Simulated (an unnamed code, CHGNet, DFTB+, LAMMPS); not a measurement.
Ladder of methods for the cohesive energy of fcc Pd

Reference value: 3.93 eV/atom (measured, static lattice: zero-point vibration energy added; as tabulated in Mejia-Rodriguez and Trickey (2018), arXiv:1807.09216).

Question: What do MEAM library.meam-Pd, GFN1-xTB as cut by DFTB+, CHGNet 0.3.0, LDA, PBE, r²SCAN, Hartree–Fock give, and how far is each from the reference?

Answer: 
```tsv
level (code)	value (eV/atom)	cell (Å³/atom)	error (eV/atom)
MEAM library.meam-Pd (LAMMPS)	3.91	14.72	-0.02
GFN1-xTB as cut by DFTB+	2.94	15.91	-0.99
CHGNet 0.3.0	3.56	15.44	-0.37
LDA (unnamed code)	5.06	14.15	+1.13
PBE (unnamed code)	3.71	15.33	-0.22
r²SCAN (unnamed code)	4.09	14.93	+0.16
Hartree–Fock (unnamed code)	0.06	29.01	-3.87
```

Leaving aside GFN1-xTB as cut by DFTB+ (doubt noted below), CHGNet 0.3.0 (doubt noted below), Hartree–Fock (doubt noted below): Closest of the ranked levels: MEAM library.meam-Pd (-0.02 eV/atom). Farthest off among them: LDA (+1.13 eV/atom). Within 0.5 eV/atom: MEAM library.meam-Pd, PBE, r²SCAN.

The unnamed code's free atoms are run with spin allowed, in the lowest state found (under PBE, Pd ends without a moment); at levels without +SOC their spin–orbit coupling is left out.  GFN1-xTB as cut by DFTB+: the free atoms are run in the same model without spin. GFN1-xTB as cut by DFTB+: the method was fitted mainly to molecules. GFN1-xTB as cut by DFTB+: codes differ in how they cut the long-range tail of xTB's charge interaction in a crystal, so the value belongs to this code. CHGNet 0.3.0: free atoms can lie outside what these potentials were trained on. Hartree–Fock: the value belongs to a greatly expanded fcc crystal that is an insulator (gap 5.2 eV), not to metallic Pd near its real volume. Hartree–Fock: the free atom's electronic state is in doubt. Each level is taken at its own relaxed cell. Cutoffs and k meshes differ between the levels. The unnamed code's density-functional and Hartree–Fock values are scalar-relativistic unless marked +SOC, with PAW data made under PBE.

Empirical potentials (MEAM library.meam-Pd) are fitted to chosen data: where that held the value shown, agreement is built in, and what lay outside the fit can be far off. Machine-learned potentials (CHGNet 0.3.0) are trained on DFT data: a solid inside that data is no test of them.

Differences are worked out from the printed values.

The unnamed code is a quantum-chemistry and plane-wave program.
